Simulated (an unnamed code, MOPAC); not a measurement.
Reaction (SMILES): CCOC [methoxyethane] -> C[O] (CH3O) + [CH2]C (C2H5) (the C-O bond breaks)

Wanted: bond dissociation energy (enthalpy at 298 K), in kcal/mol. Conventions: UHF or UKS for open shells; dispersion terms only where a functional's name holds one; non-relativistic; spin-orbit terms left out. First-principles rows: single points at B3LYP-D3(BJ) geometries (unnamed code), with unscaled harmonic terms from B3LYP/6-31G* at its own minima. Semi-empirical rows: MOPAC heats of formation at their own minima for 298 K.

| species | coefficient | E at B3LYP/STO-3G (unnamed code), Eh | E at PBE0/def2-TZVPD (unnamed code), Eh | H(298 K) - E, kcal/mol | heat of formation at PM3 (MOPAC), kcal/mol |
|---|---|---|---|---|---|
| CCOC | -1 | -191.87907 | -194.18757 | 72.39 | -52.98 |
| C[O] (CH3O) | +1 | -113.52781 | -114.96935 | 25.55 | -10.49 |
| [CH2]C (C2H5) | +1 | -78.19856 | -79.08265 | 40.50 | 14.51 |

Measured values: G2/97 table in ASE (Curtiss et al.); they hold spin-orbit and core effects, anharmonicity and other conformers.  Value to compare with, the measured value: 84.7 kcal/mol. 1 Eh = 627.5095 kcal/mol.

Compute it at each level from the table, and compare with the measured value.


- B3LYP/STO-3G: the sum of coefficient times E is 0.15270 Eh, or 95.82 kcal/mol; the thermal terms add -6.34. Result: 89.5 kcal/mol. Its error against the measured value is 4.8 kcal/mol.
- PBE0/def2-TZVPD: the sum of coefficient times E is 0.13557 Eh, or 85.07 kcal/mol; the thermal terms add -6.34. Result: 78.7 kcal/mol. Its error against the measured value is -6.0 kcal/mol.
- PM3: the sum of coefficient times heat of formation is 57.00 kcal/mol; it needs no thermal term. Its error against the measured value is -27.7 kcal/mol.
